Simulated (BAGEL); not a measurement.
**S2O (Disulfur monoxide): B3LYP/6-31G(d) (density fitting with cc-pvqz-jkfit, spherical functions)**

Aim: the energy change on altering one bond length of S2O (Disulfur monoxide) at B3LYP/6-31G* (density fitting with cc-pvqz-jkfit, spherical functions), from 2 runs. 

The results are computed with BAGEL 1.2.2.

2 further runs of the same task are left out: 2 that didn't finish. Runs told in other sessions of the task aren't counted.

**What was measured.**

NIST CCCBDB quotes, for the gas: dipole moment 1.47 D.

The results are compared with them further down.

### Step 1. Starting point

The species is S2O (3 atoms), meant as a singlet with charge 0. As SMILES, `O=S=S`. The coordinates come from a PBE0-D4/def2-TZVP relaxation.

Bond lengths: O1–S2 1.453 Å, S2–S3 1.880 Å. Angles: O1–S2–S3 117.8°.

### Step 2. A single-point energy at B3LYP/6-31G(d) (density fitting with cc-pvqz-jkfit, spherical functions)

File dft.json:

```json
{ "bagel" : [

{
  "title" : "molecule",
  "basis" : "6-31gs.json",
  "df_basis" : "cc-pvqz-jkfit",
  "angstrom" : true,
  "geometry" : [
    { "atom" : "O", "xyz" : [       0.451630,       1.204020,       0.493170 ] },
    { "atom" : "S", "xyz" : [       0.529120,      -0.205510,       0.148940 ] },
    { "atom" : "S", "xyz" : [      -0.980740,      -0.998510,      -0.642110 ] }
  ]
},

{ "title" : "ks", "xc_func" : "b3lyp" },

{ "title" : "print", "file" : "orbitals.molden", "orbitals" : true }

]}
```

The basis set 6-31G* is read from a file made from the Basis Set Exchange's data (not shown).

Launch:

```console
$ BAGEL_NUM_THREADS=1 BAGEL dft.json > dft.out
```

Output:

```text
* using 1 threads per process

  ===============================================================
  ===============================================================

  *** Geometry ***

  { "atom" : "O", "xyz" : [      0.853457,      2.275268,      0.931956 ] },
  { "atom" : "S", "xyz" : [      0.999892,     -0.388358,      0.281456 ] },
  { "atom" : "S", "xyz" : [     -1.853330,     -1.886910,     -1.213412 ] },

  Number of auxiliary basis functions:      402

  Since a DF basis is specified, we compute 2- and 3-index integrals:
    o Being stored without compression. Storage requirement is 0.008 GB

  Number of basis functions:       50
  Number of electrons      :       40

    * METHOD: MOLECULE                             0.13

  *** Kohn-Sham DFT ***

    * Removing 4083 points whose weight is below 1.00e-10
    * Grid points: 40635

  === Nuclear Repulsion ===
   142.3417242412

       - DIIS with orbital gradients will be used.

  === KS iteration (b3lyp / 6-31gs.json) ===
      0       -855.46596032          0.18746706           0.10
      1       -860.96009410          0.16397347           0.09
      2       -849.50299280          0.24101625           0.08
      3       -870.52922934          0.06189763           0.08
      4       -869.91129018          0.08204627           0.08
      5       -870.91394721          0.04095734           0.08
      6       -871.49796782          0.01134410           0.08
      7       -871.54505602          0.00179945           0.08
      8       -871.54585844          0.00051704           0.08
      9       -871.54591006          0.00023691           0.09
     10       -871.54592964          0.00002194           0.09
     11       -871.54592979          0.00000372           0.09
     12       -871.54592980          0.00000129           0.08
     13       -871.54592980          0.00000062           0.08
     14       -871.54592980          0.00000016           0.08
     15       -871.54592980          0.00000002           0.08
     16       -871.54592980          0.00000000           0.08
    * SCF iteration converged.

    * Permanent dipole moment:
           (   -0.316627,     0.482935,     0.006391) a.u.

    * METHOD: KS                                   1.55

    * METHOD: PRINT                                0.01

  ===============================================================
```

It took 1.8 s on 1 thread of Arm Neoverse V1, shared host.

### Step 3. The distorted shape

File calc.json:

```json
{ "bagel": [

{
  "title": "molecule",
  "basis": "6-31gs.json",
  "df_basis": "cc-pvqz-jkfit",
  "angstrom": "true",
  "geometry": [
    { "atom": "O", "xyz": [    0.412887,    1.908753,    0.665277 ] },
    { "atom": "S", "xyz": [    0.529120,   -0.205510,    0.148940 ] },
    { "atom": "S", "xyz": [   -0.980740,   -0.998510,   -0.642110 ] }
  ]
},
{
  "title": "ks",
  "xc_func": "b3lyp"
},
{
  "title": "print",
  "file": "orbitals.molden",
  "orbitals": "true"
}

]}
```

The basis set 6-31G* is read from a file made from the Basis Set Exchange's data (not shown).

Launch:

```console
$ BAGEL_NUM_THREADS=1 BAGEL calc.json > calc.out
```

Output:

```text
* using 1 threads per process

  ===============================================================
  ===============================================================

  *** Geometry ***

  { "atom" : "O", "xyz" : [      0.780243,      3.607020,      1.257191 ] },
  { "atom" : "S", "xyz" : [      0.999892,     -0.388358,      0.281456 ] },
  { "atom" : "S", "xyz" : [     -1.853330,     -1.886910,     -1.213412 ] },

  Number of auxiliary basis functions:      402

  Since a DF basis is specified, we compute 2- and 3-index integrals:
    o Being stored without compression. Storage requirement is 0.008 GB

  Number of basis functions:       50
  Number of electrons      :       40

    * METHOD: MOLECULE                             0.13

  *** Kohn-Sham DFT ***

    * Removing 3487 points whose weight is below 1.00e-10
    * Grid points: 41231

  === Nuclear Repulsion ===
   122.6068377662

       - DIIS with orbital gradients will be used.

  === KS iteration (b3lyp / 6-31gs.json) ===
      0       -842.72838349          0.15407656           0.11
      1       -813.39550614          0.19689466           0.09
      2       -839.56138014          0.16201763           0.09
      3       -863.78483726          0.12553359           0.08
      4       -865.03820176          0.09221653           0.08
      5       -869.62857301          0.06528327           0.08
      6       -870.11005232          0.05629989           0.09
      7       -871.23013530          0.02307967           0.09
      8       -871.03454188          0.03476619           0.09
      9       -871.31901565          0.01784947           0.09
     10       -871.07588015          0.03600571           0.08
     11       -871.31741258          0.01857549           0.08
     12       -871.38026528          0.01137005           0.09
     13       -871.40512601          0.00603490           0.09
     14       -871.41181281          0.00327042           0.08
     15       -871.41441793          0.00062991           0.08
     16       -871.41451551          0.00012931           0.09
     17       -871.41451932          0.00005256           0.09
     18       -871.41452014          0.00000200           0.08
     19       -871.41452014          0.00000034           0.08
     20       -871.41452014          0.00000041           0.09
     21       -871.41452014          0.00000010           0.08
     22       -871.41452014          0.00000005           0.08
     23       -871.41452014          0.00000002           0.08
     24       -871.41452014          0.00000002           0.09
     25       -871.41452014          0.00000000           0.08
    * SCF iteration converged.

    * Permanent dipole moment:
           (    0.039766,     1.183087,     0.329232) a.u.

    * METHOD: KS                                   2.35

    * METHOD: PRINT                                0.01

  ===============================================================
```

Wall time 2.6 s (1 thread of Arm Neoverse V1, shared host).

### Step 4. Summary of results

Level: B3LYP/6-31G* (density fitting with cc-pvqz-jkfit, spherical functions).

```
                                                         quantity          value
                                        first shape: total energy  -871.54593 Eh
                                       first shape: dipole moment         1.47 D
                                         first shape: HOMO energy       -7.75 eV
                                         first shape: LUMO energy       -4.05 eV
                                       first shape: HOMO–LUMO gap        3.70 eV
                                    distorted shape: total energy  -871.41452 Eh
                                   distorted shape: dipole moment         3.12 D
                                     distorted shape: HOMO energy       -7.52 eV
                                     distorted shape: LUMO energy       -5.41 eV
                                   distorted shape: HOMO–LUMO gap        2.11 eV
energy change with the O1–S2 bond stretched from 1.453 to 2.180 Å       3.576 eV
```

In words: With the O1–S2 bond stretched from 1.453 to 2.180 Å the energy rises by 3.58 eV (82 kcal/mol). The first shape isn't relaxed at this level, so the change isn't measured from a minimum. A restricted reference can't describe the breaking bond well at this length. Experiment gives 1.47 D for the dipole moment (NIST CCCBDB), so the computed value is within 0.01 D.
